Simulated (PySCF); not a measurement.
# CAM-B3LYP/cc-pVTZ (density fitting with cc-pvdz-jkfit) run of SiH2S (SMILES [SiH]S)

What is the vertical singlet–triplet gap of SiH2S at CAM-B3LYP/cc-pVTZ (density fitting with cc-pvdz-jkfit)? Input form: a Python script.

The calculation is run with PySCF 2.14.0.

2 further runs of the same task are left out: 2 set aside as unsound or not needed.

### Step 1. The structure to begin with

SiH2S: 4 atoms, total charge 0, spin state singlet. As SMILES, `[SiH]S`. Geometry: relaxed at PBE0-D4/def2-TZVP.

Bond lengths: Si1–S2 2.115 Å, Si1–H3 1.525 Å, S2–H4 1.346 Å. Angles: Si1–S2–H4 97.5°, S2–Si1–H3 89.3°.

### Step 2. A single-point energy at CAM-B3LYP/cc-pVTZ (density fitting with cc-pvdz-jkfit)

The input, run.py:

```python
# [SiH]S
from pyscf import gto, dft

molecule = gto.M(
    atom='''
Si    -0.262800    -1.074400     0.161100
S      0.190500     0.958800    -0.206600
H      1.017500    -1.190800     0.981400
H     -0.889700     1.246000    -0.956200
''',
    charge=0,
    verbose=4,
    max_memory=1860,
    basis='cc-pvtz',
)

mf = dft.RKS(molecule)
mf.xc = 'cam-b3lyp'
mf = mf.density_fit(auxbasis='cc-pvdz-jkfit')
mf.grids.level = 4
mf.conv_tol = 1e-10
mf.kernel()
if not mf.converged:
    mf = mf.newton().run(mf.mo_coeff, mf.mo_occ)

e_tot = mf.e_tot
print('E = %.10f Eh' % e_tot)
```

Command:

```
$ OMP_NUM_THREADS=1 python run.py
```

Log:

```text
PySCF version 2.14.0

[INPUT] num. atoms = 4
[INPUT] num. electrons = 32
[INPUT] charge = 0
[INPUT] spin (= nelec alpha-beta = 2S) = 0
[INPUT] symmetry False subgroup None
[INPUT] Mole.unit = angstrom
[INPUT] Symbol           X                Y                Z      unit          X                Y                Z       unit  Magmom
[INPUT]  1 Si    -0.262800000000  -1.074400000000   0.161100000000 AA   -0.496620025536  -2.030321748233   0.304434878667 Bohr   0.0
[INPUT]  2 S      0.190500000000   0.958800000000  -0.206600000000 AA    0.359992826730   1.811869408233  -0.390417417335 Bohr   0.0
[INPUT]  3 H      1.017500000000  -1.190800000000   0.981400000000 AA    1.922796331745  -2.250285869132   1.854577218648 Bohr   0.0
[INPUT]  4 H     -0.889700000000   1.246000000000  -0.956200000000 AA   -1.681289333026   2.354598751208  -1.806956120309 Bohr   0.0

nuclear repulsion = 73.3930779719357
number of shells = 30
number of NR pGTOs = 150
number of NR cGTOs = 96
basis = cc-pvtz
ecp = {}

******** <class 'pyscf.df.df_jk.DFRKS'> ********
method = DFRKS
initial guess = minao
damping factor = 0
level_shift factor = 0
DIIS = <class 'pyscf.scf.diis.CDIIS'>
diis_start_cycle = 1
diis_space = 8
diis_damp = 0
SCF conv_tol = 1e-10
SCF conv_tol_grad = None
SCF max_cycles = 50
direct_scf = False
XC library pyscf.dft.libxc version 7.0.0
    S. Lehtola, C. Steigemann, M. J.T. Oliveira, and M. A.L. Marques.,  SoftwareX 7, 1–5 (2018)
XC functionals = cam-b3lyp
    T. Yanai, D. P. Tew, and N. C. Handy.,  Chem. Phys. Lett. 393, 51 (2004)
radial grids:
    Treutler-Ahlrichs [JCP 102, 346 (1995); DOI:10.1063/1.469408] (M4) radial grids

becke partition: Becke, JCP 88, 2547 (1988); DOI:10.1063/1.454033
pruning grids: <function nwchem_prune>
grids dens level: 4
symmetrized grids: False
atomic radii adjust function: <function treutler_atomic_radii_adjust>
small_rho_cutoff = 0
Set gradient conv threshold to 1e-05
Initial guess from minao.
tot grids = 89024
******** <class 'pyscf.df.df.DF'> ********
auxbasis = cc-pvdz-jkfit
Create RSH-DF object <pyscf.df.df.DF object> for omega=0.33
******** <class 'pyscf.df.df.DF'> ********
auxbasis = auxmol.basis = cc-pvdz-jkfit
init E= -688.826875846791
  HOMO = -0.23954261112375  LUMO = -0.097516666484581  gap/eV = 3.86472
cycle= 1 E= -688.887595322003  delta_E= -0.0607  |g|= 0.234  |ddm|= 1.44
  HOMO = -0.304027665686349  LUMO = -0.0641754532965404  gap/eV = 6.52671
cycle= 2 E= -688.892582552689  delta_E= -0.00499  |g|= 0.221  |ddm|= 0.402
  HOMO = -0.297670130933704  LUMO = -0.0516254678436123  gap/eV = 6.69522
cycle= 3 E= -688.906995158514  delta_E= -0.0144  |g|= 0.0205  |ddm|= 0.175
  HOMO = -0.298609806436785  LUMO = -0.0510066957431681  gap/eV = 6.73762
cycle= 4 E= -688.907126966738  delta_E= -0.000132  |g|= 0.00707  |ddm|= 0.0237
  HOMO = -0.298877230820326  LUMO = -0.0508792872938759  gap/eV = 6.74837
cycle= 5 E= -688.907146274135  delta_E= -1.93e-05  |g|= 0.00178  |ddm|= 0.00932
  HOMO = -0.298998369777458  LUMO = -0.0509945287788378  gap/eV = 6.74853
cycle= 6 E= -688.907147811715  delta_E= -1.54e-06  |g|= 0.000327  |ddm|= 0.00296
  HOMO = -0.298954138603066  LUMO = -0.0509619072278804  gap/eV = 6.74821
cycle= 7 E= -688.907147871201  delta_E= -5.95e-08  |g|= 9.47e-05  |ddm|= 0.000662
  HOMO = -0.298969412857677  LUMO = -0.0509778774126737  gap/eV = 6.74819
cycle= 8 E= -688.907147878964  delta_E= -7.76e-09  |g|= 2.91e-05  |ddm|= 0.000302
  HOMO = -0.298967577356974  LUMO = -0.0509751610135485  gap/eV = 6.74822
cycle= 9 E= -688.907147879546  delta_E= -5.81e-10  |g|= 9.28e-06  |ddm|= 6.35e-05
  HOMO = -0.29896808245655  LUMO = -0.0509757567991169  gap/eV = 6.74821
cycle= 10 E= -688.907147879611  delta_E= -6.5e-11  |g|= 1.66e-06  |ddm|= 2.25e-05
  HOMO = -0.298968034695986  LUMO = -0.0509756862117658  gap/eV = 6.74822
Extra cycle  E= -688.907147879616  delta_E= -5.34e-12  |g|= 6.56e-07  |ddm|= 4.25e-06
converged SCF energy = -688.907147879616
E = -688.9071478796 Eh
```

It took 6.3 s on 1 thread of Arm Neoverse V2, shared host; peak memory 0.4 GiB.

### Step 3. The triplet

The input, mol.xyz:

```xyz
4
H2SSi
Si    -0.262800    -1.074400     0.161100
S      0.190500     0.958800    -0.206600
H      1.017500    -1.190800     0.981400
H     -0.889700     1.246000    -0.956200
```

The input, job.py:

```python
from pyscf import gto, dft

mol = gto.M(
    atom='mol.xyz',
    verbose=3,
    basis='cc-pvtz',
    spin=2,
    max_memory=1860,
)

ks = dft.UKS(mol, xc='cam-b3lyp')
ks = ks.density_fit(auxbasis='cc-pvdz-jkfit')
ks.grids.level = 4
ks.conv_tol = 1e-10
ks.kernel()
if not ks.converged:
    ks = ks.newton().run(ks.mo_coeff, ks.mo_occ)

energy = ks.e_tot
print('Final energy', energy)
```

Command:

```
$ OMP_NUM_THREADS=1 python job.py
```

Log:

```text
WARN: HOMO -0.0975166664845828 >= LUMO -0.239542611123751

converged SCF energy = -688.831962385826  <S^2> = 2.0053637  2S+1 = 3.0035737
Final energy -688.8319623858259
```

Run time: 15 s. Hardware: 1 thread of Arm Neoverse V2, shared host; peak memory 0.4 GiB.

### Step 4. Results

At CAM-B3LYP/cc-pVTZ (density fitting with cc-pvdz-jkfit):

| quantity | value |
| --- | --- |
| singlet: total energy | -688.90715 Eh |
| singlet: dipole moment | 0.69 D |
| singlet: HOMO energy | -8.14 eV |
| singlet: LUMO energy | -1.39 eV |
| singlet: HOMO–LUMO gap | 6.75 eV |
| triplet: total energy | -688.83196 Eh |
| triplet: dipole moment | 1.28 D |
| triplet: HOMO energy (highest over α and β) | -6.12 eV |
| triplet: LUMO energy (lowest over α and β) | -3.49 eV |
| triplet: ⟨S²⟩ | 2.005 |
| vertical energy of the triplet above the singlet | 2.046 eV |

**Reading.** At this shape the triplet lies 2.05 eV (197 kJ/mol) above the singlet. Mulliken charges (singlet) run from -0.17 on S2 to +0.11 on Si1.
